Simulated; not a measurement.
# SiH4O (triplet): correlated methods under varied settings at distance Si1–H5 along a hydrogen transfer = 2.149 Å

Aim: run SiH4O (triplet) at one geometry under a spread of methods and options, and see what each costs and gives.

Computed with an electronic-structure code, Gaussian basis. Level: the settings change from run to run.

10 further runs of the same task are left out: 10 that didn't finish.

## (1) The system

The geometry derives from fragments relaxed apart (PBE0/def2-TZVP) and kept rigid, so it is no stationary point. A hydrogen atom is moved between rigid fragments.

6 atoms, charge 0, spin multiplicity 3.

Atoms are counted from 1 here; the program's logs count them from 0.

Bond lengths: Si1–H2 1.485 Å, Si1–H3 1.485 Å, Si1–H4 1.485 Å, H5–O6 0.990 Å. Angles: H2–Si1–H3 109.5°, H2–Si1–H4 109.5°, H3–Si1–H4 109.5°.

As a file:

| atom | x (Å) | y (Å) | z (Å) |
| --- | --- | --- | --- |
| Si1 | -1.0577 | 0.0000 | 0.0000 |
| H2 | -1.5525 | 1.3997 | 0.0000 |
| H3 | -1.5525 | -0.6999 | 1.2122 |
| H4 | -1.5525 | -0.6999 | -1.2122 |
| H5 | 1.0913 | 0.0000 | 0.0000 |
| O6 | 2.0813 | 0.0000 | 0.0000 |

## (2) HF/cc-pVDZ

File in.yaml:

```yaml
crystal:
  periodic: [false, false, false]
  atoms:
    - {symbol: Si, position_ang: [-1.057675, 0.000000, 0.000000]}
    - {symbol: H, position_ang: [-1.552547, 1.399708, 0.000000]}
    - {symbol: H, position_ang: [-1.552546, -0.699854, 1.212183]}
    - {symbol: H, position_ang: [-1.552547, -0.699854, -1.212183]}
    - {symbol: H, position_ang: [1.091325, 0.000000, 0.000000]}
    - {symbol: O, position_ang: [2.081325, 0.000000, 0.000000]}
basis:
  gaussian: {orbitals: cc-pVDZ}
magnetization: {spin_polarized: false, initial_magnetization: 2}
hamiltonian: {xc: hf}
scf: {lower_state_search: off}
output: {orbitals: {seedname: orbitals}}
```

On the command line:

```console
$ dft run in.yaml --threads 1 --pin off --events-out ev --progress --plain --max-ram 2393MiB
```

Standard output:

```text
Functional definition: HF
  name "HF"
  cite "Fock, Z. Phys. 61, 126 (1930) doi:10.1007/BF01340294"
  parent pbe
  exchange = exact_x
  correlation = 0
these checks for a lower state are left out or cut short: stability, starts, cluster_reference, orbital_swaps, neighbouring_geometries, increment
482 factors; integrals over basis functions are off by at most 1.5e-3 eV
mean field evaluation 1: about -9946.8106 eV, gradient 4.3e1 eV
mean field evaluation 2: about -9946.8313 eV, gradient 4.3e1 eV
mean field evaluation 4: about -9958.8671 eV, gradient 7.8e0 eV
mean field evaluation 8: about -9959.4246 eV, gradient 4.3e-1 eV
mean field evaluation 16: about -9959.4279 eV, gradient 2.3e-6 eV
mean field -9959.42786271 eV, -366.0022232119 hartree, gradient 2.3e-6 eV, S^2 2.000000; 0 other end points of the search recorded, 0 dependent functions left out
reference -9959.42786271 eV, -366.0022232119 hartree; 14, 12 occupied and 38, 40 virtual orbitals, 482 factors
Total energy: -9959.42786271 eV, -366.0022232119 hartree
Checks for a lower state left out: stability, starts, cluster_reference, orbital_swaps, neighbouring_geometries, increment
```

Run time: 0.21 s. Hardware: 1 thread of Arm Neoverse V2, shared host.

## (3) MP2 on UHF/6-31G*

Edit in.yaml of step 2 so:

```diff
@@ -10,6 +10,5 @@
 basis:
-  gaussian: {orbitals: cc-pVDZ}
-magnetization: {spin_polarized: false, initial_magnetization: 2}
-hamiltonian: {xc: hf}
-scf: {lower_state_search: off}
-output: {orbitals: {seedname: orbitals}}
+  gaussian: {orbitals: "6-31G*"}
+magnetization: {spin_polarized: true, initial_magnetization: 2}
+hamiltonian: {pseudopotentials: {relativity: none}}
+correlation: {method: mp2, electrons: outside_noble_gas}
```

Launched as before.

Standard output:

```text
Functional definition: HF
  name "HF"
  cite "Fock, Z. Phys. 61, 126 (1930) doi:10.1007/BF01340294"
  parent pbe
  exchange = exact_x
  correlation = 0
418 factors; integrals over basis functions are off by at most 7.7e-4 eV
mean field evaluation 1: about -9957.3381 eV, gradient 1.3e1 eV
mean field evaluation 2: about -9957.3577 eV, gradient 1.3e1 eV
mean field evaluation 4: about -9958.7378 eV, gradient 1.8e0 eV
mean field evaluation 8: about -9958.7691 eV, gradient 1.6e-1 eV
mean field evaluation 16: about -9958.7645 eV, gradient 7.5e-1 eV
mean field evaluation 32: about -9958.6883 eV, gradient 4.7e0 eV
mean field -9958.76971422 eV, -365.9780367009 hartree, gradient 4.6e-6 eV, S^2 2.014047; 4 other end points of the search recorded, 0 dependent functions left out
6 core orbitals not correlated: weight in the atoms' cores, before any rotation towards them, 1.000 or more for the frozen orbitals, at most 0.000 for the correlated occupied ones
reference -9958.76971422 eV, -365.9780367009 hartree; 8, 6 occupied and 28, 30 virtual orbitals, 418 factors
second order -5.74273679 eV of doubles, -0.00000000 eV of singles
Total energy: -9964.51245101 eV, -366.1890783853 hartree
```

Wall time 0.48 s (1 thread of Arm Neoverse V2, shared host).

From the report: ⟨S²⟩ of the determinant 2.014 (pure triplet: 2.00).

## (4) CCSD(T) on ROHF/cc-pVDZ

Edit in.yaml of step 3 so:

```diff
@@ -10,5 +10,4 @@
 basis:
-  gaussian: {orbitals: "6-31G*"}
-magnetization: {spin_polarized: true, initial_magnetization: 2}
-hamiltonian: {pseudopotentials: {relativity: none}}
-correlation: {method: mp2, electrons: outside_noble_gas}
+  gaussian: {orbitals: cc-pVDZ}
+magnetization: {spin_polarized: false, initial_magnetization: 2}
+correlation: {method: ccsd_t, electrons: valence}
```

Same command.

Standard output, cut to the lines that bear on the results:

```text
Functional definition: HF
  name "HF"
  cite "Fock, Z. Phys. 61, 126 (1930) doi:10.1007/BF01340294"
  parent pbe
[...]
482 factors; integrals over basis functions are off by at most 1.5e-3 eV
[...]
mean field -9959.42786271 eV, -366.0022232119 hartree, gradient 2.3e-6 eV, S^2 2.000000; 6 other end points of the search recorded, 0 dependent functions left out
[...]
6 core orbitals not correlated: weight in the atoms' cores, before any rotation towards them, 1.000 or more for the frozen orbitals, at most 0.000 for the correlated occupied ones
reference -9959.42786271 eV, -366.0022232119 hartree; 8, 6 occupied and 38, 40 virtual orbitals, 482 factors
second order -6.81663214 eV of doubles, -0.10901125 eV of singles
cycle   1  -7.73326999 eV  change   -8.1e-1 eV  update   6.4e-2
[...]
cycle   9  -8.04496711 eV  change   -1.7e-5 eV  update   1.7e-5
perturbative correction -0.12466819 eV, -0.0045814716 hartree
Total energy: -9967.59749801 eV, -366.3024517716 hartree
```

Run time: 3.1 s. Hardware: 1 thread of Arm Neoverse V2, shared host.

From the report: correlation -8.1696 eV; T1 0.017; largest double amplitude 0.04.

## (5) CCSD/cc-pVDZ

Edit in.yaml of step 4 so:

```diff
@@ -11,3 +11,5 @@
   gaussian: {orbitals: cc-pVDZ}
-magnetization: {spin_polarized: false, initial_magnetization: 2}
-correlation: {method: ccsd_t, electrons: valence}
+magnetization: {spin_polarized: true, initial_magnetization: 2}
+hamiltonian: {xc: {name: PBE0}}
+correlation: {method: ccsd, electrons: valence}
+scf: {omitted_lower_state_checks: [cluster_reference]}
```

The command is unchanged.

Standard output, cut to the lines that bear on the results:

```text
Functional definition: PBE0
  name "PBE0"
  cite "Adamo & Barone, J. Chem. Phys. 110, 6158 (1999) doi:10.1063/1.478522"
  cite "Perdew, Burke & Ernzerhof, Phys. Rev. Lett. 77, 3865 (1996) doi:10.1103/PhysRevLett.77.3865"
  parent pbe
[...]
482 factors; integrals over basis functions are off by at most 1.5e-3 eV
[...]
mean field -9979.78888797 eV, -366.7504770891 hartree, gradient 2.2e-6 eV, S^2 2.005182; 2 other end points of the search recorded, 0 dependent functions left out
6 core orbitals not correlated: weight in the atoms' cores, before any rotation towards them, 1.000 or more for the frozen orbitals, at most 0.000 for the correlated occupied ones
reference -9959.29373388 eV, -365.9972940683 hartree; 8, 6 occupied and 38, 40 virtual orbitals, 482 factors
second order -6.98796810 eV of doubles, -0.18839879 eV of singles
cycle   1  -7.85189466 eV  change   -6.8e-1 eV  update   5.9e-2
[...]
cycle   9  -8.12277335 eV  change   -1.0e-5 eV  update   1.7e-5
Total energy: -9967.41650723 eV, -366.2958004831 hartree
Checks for a lower state left out: cluster_reference
```

It took 9 s on 1 thread of Arm Neoverse V2, shared host.

From the report: ⟨S²⟩ of the determinant 2.005 (pure triplet: 2.00); correlation -8.1228 eV; T1 0.013; largest double amplitude 0.05. The orbitals are Kohn-Sham ones, so correlation energy and T1 don't compare with those on Hartree-Fock orbitals.

## (6) All runs side by side

Where basis and cores are those of an earlier UCCSDT(Q)/cc-pVDZ run (-9967.6313 eV), and the state is the same kind, the miss against it is given.

| level | correlated | functions | energy (eV) | from UCCSDT(Q) (meV) | time |
| --- | --- | --- | --- | --- | --- |
| HF/cc-pVDZ |  | 52 | -9959.4279 | 8203.4 | 0.21 s |
| MP2 on UHF/6-31G* | outside noble gas | 42 | -9964.5125 |  | 0.48 s |
| CCSD(T) on ROHF/cc-pVDZ | valence | 52 | -9967.5975 | 33.8 | 3.1 s |
| CCSD/cc-pVDZ (on PBE0 orbitals) | valence | 52 | -9967.4165 | 214.8 | 9 s |

## (7) Outcome

```
quantity                                 value
    runs                                     4
quickest                    HF/cc-pVDZ, 0.21 s
 slowest  CCSD/cc-pVDZ (on PBE0 orbitals), 9 s
```

Total energies in different bases, with other cores or another treatment of relativity can't be set against each other. CCSD/cc-pVDZ (on PBE0 orbitals) took 43 times as long as HF/cc-pVDZ; the jobs differ in more than the method. Among the correlated runs with a miss given, it spans +34 to +215 meV. Hartree-Fock, CASSCF and CASCI lack dynamic correlation by design. Cores frozen from Kohn-Sham orbitals shift the total energy.
